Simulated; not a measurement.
System: PbCl2 (Pnma, No. 62). Method: PBE (PAW).

Numerical settings: plane-wave cutoff 520 eV, 8×6×4 k mesh (along the axes of the cell as run), Fermi–Dirac smearing 0.01 eV, scalar-relativistic PAW data made under PBE.

Response to compression and expansion:

Shape and atoms are relaxed at each volume.

```tsv
V (Å³/atom)	P (GPa)	direct gap at Γ (eV)	smallest gap on the k mesh (eV)
27.097	0.80	4.252	3.832
27.661	0.35	4.258	3.792
28.226	0.01	4.236	3.748
28.790	-0.26	4.164	3.710
29.355	-0.43	4.094	3.675
```

The fundamental gap (3.75 eV at the equilibrium volume, with added k points) lies elsewhere than Γ–Γ.

Measured, for comparison: band gap 4.86 eV (temperature not stated, not corrected to a static lattice; as tabulated in Jishi et al. (2016), arXiv:1606.03425).

Note: the volume lies 8 % above that of the published cell.

Spin–orbit coupling is not included; with these elements it can move the gap by several tenths of an eV or more.

The program is an electronic-structure code.
